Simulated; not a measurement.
# Property card for C

C:
```
C
1.0
    0.00000     1.76573     1.76573
    1.76573     0.00000     1.76573
    1.76573     1.76573     0.00000
C
2
Direct
  0.50000   0.50000   0.50000
  0.75000   0.75000   0.75000
```

Space group Fd-3m (No. 227), diamond; conventional cell a = b = c = 3.531 Å, α = β = γ = 90.00°.

Method: LDA in a plane-wave PAW code. The cell and atoms are relaxed at this level. Other levels are named where they apply.

Cell and energy:

- Volume per atom = 5.51 Å³
- Density = 3.62 g/cm³

Electronic structure:

- Band gap = 4.17 eV (indirect)
- Valence-band maximum = at Γ
- Conduction-band minimum = on the Γ–X line, 73 % of the way from Γ (6 equivalent valleys)
- Smallest direct gap on the standard path = 5.62 eV

Measured values beside these (the calculation is for a static lattice, so differences also hold thermal and zero-point effects unless the basis says static lattice):

```tsv
quantity	measured	LDA	basis and source
gap (eV)	5.48	4.17	0 K or low temperature; as given in arXiv:1206.3780
a (Å)	3.553	3.531	static lattice; 0 K; static lattice: zero-point anharmonic expansion removed; as given in Daniel Mejia-Rodriguez, S. B. Trickey, Physical review. B. (2018), arXiv:1807.09216
```

The cell was relaxed with LDA under the symmetry of its start.

Potentials: the earlier of the program's two PAW sets. The files were generated under PBE; for other functionals the program regenerates the frozen cores, and for LDA and PBEsol the local potential too.
